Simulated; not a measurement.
# BH₃+ (doublet): PBE, BLYP, r2SCAN, B97M-V, PBE0, B3LYP, wB97M-V, B2PLYP over vertical spin and charge gaps, def2-QZVPP

Aim: run BH₃+ (doublet) with these functionals over vertical spin and charge gaps, and hold them against the top wave-function level at the same points.

The runs use an electronic-structure code, Gaussian basis; def2-QZVPP, all electrons in the functionals, frozen cores in the correlation of double hybrids and RPA.

The runs, in order: PBE, BLYP, r2SCAN, B97M-V, PBE0, B3LYP, wB97M-V, B2PLYP, at charge 1, doublet; charge 0, singlet; charge 0, triplet; charge 1, quartet.

2 further runs of the same task are left out: 2 set aside as unsound or not needed.

### Step 1. The geometry

The geometry is a PBE0/def2-TZVP stationary point (not a proven minimum).

4 atoms, charge 1, spin multiplicity 2.

Atoms are counted from 1 here; the program's logs count them from 0.

Bond lengths: B1–H2 1.276 Å, B1–H3 1.174 Å, B1–H4 1.276 Å. Angles: H2–B1–H3 145.8°, H2–B1–H4 68.5°, H3–B1–H4 145.8°.

No dispersion term is added; B97M-V, wB97M-V hold VV10 nonlocal correlation. B3LYP takes the VWN-RPA correlation.

The geometry shown and the zero of energy belong to the point charge 1, doublet. The yardstick, UCCSD(T), and other wave-function levels (R restricted, U unrestricted, valence and pair active spaces) come from earlier runs.

### Step 2. PBE, charge 1, doublet

in.yaml

```yaml
crystal:
  periodic: [false, false, false]
  atoms:
    - {symbol: B, position_ang: [0.000000, 0.000000, 0.068140]}
    - {symbol: H, position_ang: [0.000000, 0.717784, -0.986606]}
    - {symbol: H, position_ang: [0.000000, 0.000000, 1.242354]}
    - {symbol: H, position_ang: [0.000000, -0.717784, -0.986606]}
basis:
  gaussian: {orbitals: "def2-QZVPP.json"}
total_charge: 1
magnetization: {spin_polarized: true, initial_magnetization: 1}
hamiltonian: {xc: {name: PBE}}
output: {orbitals: {seedname: orbitals}}
```

The run is started by

```bash
dft run in.yaml --threads 1 --pin off --events-out ev --progress --plain --max-ram 2393MiB
```

Standard output:

```text
Functional definition: PBE
  name "PBE"
  cite "Perdew, Burke & Ernzerhof, Phys. Rev. Lett. 77, 3865 (1996) doi:10.1103/PhysRevLett.77.3865"
  parent pbe
  parameter kappa = 0.804
  parameter beta = 0.06672455060314922
  exchange = pbe_x(kappa = kappa, mu = beta*pi^2/3)
  correlation = pbe_c(beta = beta)
391 factors; their error is unknown
mean field evaluation 1: about -709.2585 eV, gradient 1.5e1 eV
mean field evaluation 2: about -710.1099 eV, gradient 1.0e1 eV
mean field evaluation 4: about -710.8103 eV, gradient 9.9e-2 eV
mean field evaluation 8: about -710.8079 eV, gradient 3.8e-3 eV
mean field -710.80786127 eV, -26.1217070990 hartree, gradient 3.5e-5 eV, S^2 0.753196; 0 other end points of the search recorded, 0 dependent functions left out
reference -710.80789440 eV, -26.1217083164 hartree; 4, 3 occupied and 143, 144 virtual orbitals, 391 factors
Total energy: -710.80789440 eV, -26.1217083164 hartree
```

It took 2.5 s on 1 thread of Arm Neoverse N1, shared host.

From the report: ⟨S²⟩ of the determinant 0.753 (pure doublet: 0.75).

### Step 3. PBE, charge 0, singlet

in.yaml, as its differences from that of step 2:

```diff
@@ -9,4 +9,2 @@
   gaussian: {orbitals: "def2-QZVPP.json"}
-total_charge: 1
-magnetization: {spin_polarized: true, initial_magnetization: 1}
 hamiltonian: {xc: {name: PBE}}
```

Launched as before.

Standard output, cut to the lines that bear on the results:

```text
Functional definition: PBE
  name "PBE"
  cite "Perdew, Burke & Ernzerhof, Phys. Rev. Lett. 77, 3865 (1996) doi:10.1103/PhysRevLett.77.3865"
  parent pbe
[...]
391 factors; their error is unknown
[...]
mean field -721.07095031 eV, -26.4988686644 hartree, gradient 7.3e-6 eV, S^2 0.000000; 0 other end points of the search recorded, 0 dependent functions left out
reference -721.07099190 eV, -26.4988701929 hartree; 4, 4 occupied and 143, 143 virtual orbitals, 391 factors
Total energy: -721.07099190 eV, -26.4988701929 hartree
```

It took 1.6 s on 1 thread of Arm Neoverse N1, shared host.

From charge 1, doublet: -236.7 kcal/mol.

### Step 4. PBE, charge 0, triplet

in.yaml, as its differences from that of step 3:

```diff
@@ -9,2 +9,3 @@
   gaussian: {orbitals: "def2-QZVPP.json"}
+magnetization: {spin_polarized: true, initial_magnetization: 2}
 hamiltonian: {xc: {name: PBE}}
```

The command is unchanged.

Standard output, cut to the lines that bear on the results:

```text
Functional definition: PBE
  name "PBE"
  cite "Perdew, Burke & Ernzerhof, Phys. Rev. Lett. 77, 3865 (1996) doi:10.1103/PhysRevLett.77.3865"
  parent pbe
[...]
391 factors; their error is unknown
[...]
mean field -718.81748645 eV, -26.4160553950 hartree, gradient 2.6e-5 eV, S^2 2.006894; 0 other end points of the search recorded, 0 dependent functions left out
reference -718.81753516 eV, -26.4160571853 hartree; 5, 3 occupied and 142, 144 virtual orbitals, 391 factors
Total energy: -718.81753516 eV, -26.4160571853 hartree
```

Run time: 2.6 s. Hardware: 1 thread of Arm Neoverse N1, shared host.

From the report: ⟨S²⟩ of the determinant 2.007 (pure triplet: 2.00).

From charge 1, doublet: -184.7 kcal/mol.

### Step 5. PBE, charge 1, quartet

in.yaml, as its differences from that of step 4:

```diff
@@ -9,3 +9,4 @@
   gaussian: {orbitals: "def2-QZVPP.json"}
-magnetization: {spin_polarized: true, initial_magnetization: 2}
+total_charge: 1
+magnetization: {spin_polarized: true, initial_magnetization: 3}
 hamiltonian: {xc: {name: PBE}}
```

Launched as before.

Standard output, cut to the lines that bear on the results:

```text
Functional definition: PBE
  name "PBE"
  cite "Perdew, Burke & Ernzerhof, Phys. Rev. Lett. 77, 3865 (1996) doi:10.1103/PhysRevLett.77.3865"
  parent pbe
[...]
391 factors; their error is unknown
[...]
mean field -704.70743595 eV, -25.8975206032 hartree, gradient 4.6e-6 eV, S^2 3.751235; 0 other end points of the search recorded, 0 dependent functions left out
reference -704.70748132 eV, -25.8975222705 hartree; 5, 2 occupied and 142, 145 virtual orbitals, 391 factors
Total energy: -704.70748132 eV, -25.8975222705 hartree
```

Wall time 3 s (1 thread of Arm Neoverse N1, shared host).

From the report: ⟨S²⟩ of the determinant 3.751 (pure quartet: 3.75).

From charge 1, doublet: +140.7 kcal/mol.

### Step 6. BLYP, charge 1, doublet

in.yaml, as its differences from that of step 5:

```diff
@@ -10,4 +10,3 @@
 total_charge: 1
-magnetization: {spin_polarized: true, initial_magnetization: 3}
-hamiltonian: {xc: {name: PBE}}
-output: {orbitals: {seedname: orbitals}}
+magnetization: {spin_polarized: true, initial_magnetization: 1}
+hamiltonian: {xc: {name: BLYP}}
```

Same command.

Standard output, cut to the lines that bear on the results:

```text
Functional definition: BLYP
  name "BLYP"
  cite "Becke, Phys. Rev. A 38, 3098 (1988) doi:10.1103/PhysRevA.38.3098"
  cite "Lee, Yang & Parr, Phys. Rev. B 37, 785 (1988) doi:10.1103/PhysRevB.37.785"
[...]
391 factors; their error is unknown
[...]
mean field -711.85487174 eV, -26.1601840240 hartree, gradient 1.4e-5 eV, S^2 0.752865; 0 other end points of the search recorded, 0 dependent functions left out
reference -711.85510663 eV, -26.1601926558 hartree; 4, 3 occupied and 143, 144 virtual orbitals, 391 factors
Total energy: -711.85510663 eV, -26.1601926558 hartree
```

It took 3.2 s on 1 thread of Arm Neoverse N1, shared host.

From the report: ⟨S²⟩ of the determinant 0.753 (pure doublet: 0.75).

### Step 7. BLYP, charge 0, singlet

in.yaml, as its differences from that of step 6:

```diff
@@ -9,4 +9,2 @@
   gaussian: {orbitals: "def2-QZVPP.json"}
-total_charge: 1
-magnetization: {spin_polarized: true, initial_magnetization: 1}
 hamiltonian: {xc: {name: BLYP}}
```

Launched as before.

Standard output, cut to the lines that bear on the results:

```text
Functional definition: BLYP
  name "BLYP"
  cite "Becke, Phys. Rev. A 38, 3098 (1988) doi:10.1103/PhysRevA.38.3098"
  cite "Lee, Yang & Parr, Phys. Rev. B 37, 785 (1988) doi:10.1103/PhysRevB.37.785"
[...]
391 factors; their error is unknown
[...]
mean field -722.08222927 eV, -26.5360324808 hartree, gradient 9.3e-6 eV, S^2 0.000000; 0 other end points of the search recorded, 0 dependent functions left out
reference -722.08251920 eV, -26.5360431355 hartree; 4, 4 occupied and 143, 143 virtual orbitals, 391 factors
Total energy: -722.08251920 eV, -26.5360431355 hartree
```

Run time: 1.7 s. Hardware: 1 thread of Arm Neoverse N1, shared host.

From charge 1, doublet: -235.8 kcal/mol.

### Step 8. BLYP, charge 0, triplet

in.yaml, as its differences from that of step 7:

```diff
@@ -9,2 +9,3 @@
   gaussian: {orbitals: "def2-QZVPP.json"}
+magnetization: {spin_polarized: true, initial_magnetization: 2}
 hamiltonian: {xc: {name: BLYP}}
```

The command is unchanged.

Standard output, cut to the lines that bear on the results:

```text
Functional definition: BLYP
  name "BLYP"
  cite "Becke, Phys. Rev. A 38, 3098 (1988) doi:10.1103/PhysRevA.38.3098"
  cite "Lee, Yang & Parr, Phys. Rev. B 37, 785 (1988) doi:10.1103/PhysRevB.37.785"
[...]
391 factors; their error is unknown
[...]
mean field -719.61592969 eV, -26.4453976429 hartree, gradient 2.5e-5 eV, S^2 2.005137; 0 other end points of the search recorded, 0 dependent functions left out
reference -719.61621617 eV, -26.4454081707 hartree; 5, 3 occupied and 142, 144 virtual orbitals, 391 factors
Total energy: -719.61621617 eV, -26.4454081707 hartree
```

It took 2.7 s on 1 thread of Arm Neoverse N1, shared host.

From the report: ⟨S²⟩ of the determinant 2.005 (pure triplet: 2.00).

From charge 1, doublet: -179.0 kcal/mol.

### Step 9. BLYP, charge 1, quartet

in.yaml, as its differences from that of step 8:

```diff
@@ -9,3 +9,4 @@
   gaussian: {orbitals: "def2-QZVPP.json"}
-magnetization: {spin_polarized: true, initial_magnetization: 2}
+total_charge: 1
+magnetization: {spin_polarized: true, initial_magnetization: 3}
 hamiltonian: {xc: {name: BLYP}}
```

Launched as before.

Standard output, cut to the lines that bear on the results:

```text
Functional definition: BLYP
  name "BLYP"
  cite "Becke, Phys. Rev. A 38, 3098 (1988) doi:10.1103/PhysRevA.38.3098"
  cite "Lee, Yang & Parr, Phys. Rev. B 37, 785 (1988) doi:10.1103/PhysRevB.37.785"
[...]
391 factors; their error is unknown
[...]
mean field -705.48996422 eV, -25.9262779869 hartree, gradient 9.7e-6 eV, S^2 3.751433; 0 other end points of the search recorded, 0 dependent functions left out
reference -705.49022420 eV, -25.9262875408 hartree; 5, 2 occupied and 142, 145 virtual orbitals, 391 factors
Total energy: -705.49022420 eV, -25.9262875408 hartree
```

Run time: 3 s. Hardware: 1 thread of Arm Neoverse N1, shared host.

From the report: ⟨S²⟩ of the determinant 3.751 (pure quartet: 3.75).

From charge 1, doublet: +146.8 kcal/mol.

### Step 10. r2SCAN, charge 1, doublet

in.yaml, as its differences from that of step 9:

```diff
@@ -10,3 +10,3 @@
 total_charge: 1
-magnetization: {spin_polarized: true, initial_magnetization: 3}
-hamiltonian: {xc: {name: BLYP}}
+magnetization: {spin_polarized: true, initial_magnetization: 1}
+hamiltonian: {xc: {name: r2SCAN}}
```

Launched as before.

Standard output, cut to the lines that bear on the results:

```text
Functional definition: r2SCAN
  name "r2SCAN"
  cite "Furness, Kaplan, Ning, Perdew & Sun, J. Phys. Chem. Lett. 11, 8208 (2020) doi:10.1021/acs.jpclett.0c02405"
  cite "Furness, Kaplan, Ning, Perdew & Sun, J. Phys. Chem. Lett. 11, 9248 (2020) doi:10.1021/acs.jpclett.0c03077"
  parent r2scan
[...]
391 factors; their error is unknown
[...]
mean field -711.67556368 eV, -26.1535945742 hartree, gradient 4.1e-5 eV, S^2 0.756406; 0 other end points of the search recorded, 0 dependent functions left out
reference -711.67557421 eV, -26.1535949613 hartree; 4, 3 occupied and 143, 144 virtual orbitals, 391 factors
Total energy: -711.67557421 eV, -26.1535949613 hartree
```

Run time: 4.8 s. Hardware: 1 thread of Arm Neoverse N1, shared host.

From the report: ⟨S²⟩ of the determinant 0.756 (pure doublet: 0.75).

### Step 11. r2SCAN, charge 0, singlet

in.yaml, as its differences from that of step 10:

```diff
@@ -9,4 +9,2 @@
   gaussian: {orbitals: "def2-QZVPP.json"}
-total_charge: 1
-magnetization: {spin_polarized: true, initial_magnetization: 1}
 hamiltonian: {xc: {name: r2SCAN}}
```

The command is unchanged.

Standard output, cut to the lines that bear on the results:

```text
Functional definition: r2SCAN
  name "r2SCAN"
  cite "Furness, Kaplan, Ning, Perdew & Sun, J. Phys. Chem. Lett. 11, 8208 (2020) doi:10.1021/acs.jpclett.0c02405"
  cite "Furness, Kaplan, Ning, Perdew & Sun, J. Phys. Chem. Lett. 11, 9248 (2020) doi:10.1021/acs.jpclett.0c03077"
  parent r2scan
[...]
391 factors; their error is unknown
[...]
mean field -721.88009089 eV, -26.5286040325 hartree, gradient 4.7e-5 eV, S^2 0.000000; 0 other end points of the search recorded, 0 dependent functions left out
reference -721.88010430 eV, -26.5286045250 hartree; 4, 4 occupied and 143, 143 virtual orbitals, 391 factors
Total energy: -721.88010430 eV, -26.5286045250 hartree
```

Run time: 2.8 s. Hardware: 1 thread of Arm Neoverse N1, shared host.

From charge 1, doublet: -235.3 kcal/mol.

### Step 12. r2SCAN, charge 0, triplet

in.yaml, as its differences from that of step 11:

```diff
@@ -9,2 +9,3 @@
   gaussian: {orbitals: "def2-QZVPP.json"}
+magnetization: {spin_polarized: true, initial_magnetization: 2}
 hamiltonian: {xc: {name: r2SCAN}}
```

Launched as before.

Standard output, cut to the lines that bear on the results:

```text
Functional definition: r2SCAN
  name "r2SCAN"
  cite "Furness, Kaplan, Ning, Perdew & Sun, J. Phys. Chem. Lett. 11, 8208 (2020) doi:10.1021/acs.jpclett.0c02405"
  cite "Furness, Kaplan, Ning, Perdew & Sun, J. Phys. Chem. Lett. 11, 9248 (2020) doi:10.1021/acs.jpclett.0c03077"
  parent r2scan
[...]
391 factors; their error is unknown
[...]
mean field -719.70865006 eV, -26.4488050536 hartree, gradient 3.4e-5 eV, S^2 2.013633; 0 other end points of the search recorded, 0 dependent functions left out
reference -719.70866964 eV, -26.4488057731 hartree; 5, 3 occupied and 142, 144 virtual orbitals, 391 factors
Total energy: -719.70866964 eV, -26.4488057731 hartree
```

It took 4.9 s on 1 thread of Arm Neoverse N1, shared host.

From the report: ⟨S²⟩ of the determinant 2.014 (pure triplet: 2.00).

From charge 1, doublet: -185.2 kcal/mol.

### Step 13. r2SCAN, charge 1, quartet

in.yaml, as its differences from that of step 12:

```diff
@@ -9,3 +9,4 @@
   gaussian: {orbitals: "def2-QZVPP.json"}
-magnetization: {spin_polarized: true, initial_magnetization: 2}
+total_charge: 1
+magnetization: {spin_polarized: true, initial_magnetization: 3}
 hamiltonian: {xc: {name: r2SCAN}}
```

Launched as before.

Standard output, cut to the lines that bear on the results:

```text
Functional definition: r2SCAN
  name "r2SCAN"
  cite "Furness, Kaplan, Ning, Perdew & Sun, J. Phys. Chem. Lett. 11, 8208 (2020) doi:10.1021/acs.jpclett.0c02405"
  cite "Furness, Kaplan, Ning, Perdew & Sun, J. Phys. Chem. Lett. 11, 9248 (2020) doi:10.1021/acs.jpclett.0c03077"
  parent r2scan
[...]
391 factors; their error is unknown
[...]
mean field -705.61720062 eV, -25.9309538382 hartree, gradient 2.6e-5 eV, S^2 3.753080; 0 other end points of the search recorded, 0 dependent functions left out
reference -705.61721457 eV, -25.9309543510 hartree; 5, 2 occupied and 142, 145 virtual orbitals, 391 factors
Total energy: -705.61721457 eV, -25.9309543510 hartree
```

It took 4.9 s on 1 thread of Arm Neoverse N1, shared host.

From the report: ⟨S²⟩ of the determinant 3.753 (pure quartet: 3.75).

From charge 1, doublet: +139.7 kcal/mol.

(Continued in part 2 of 3.)
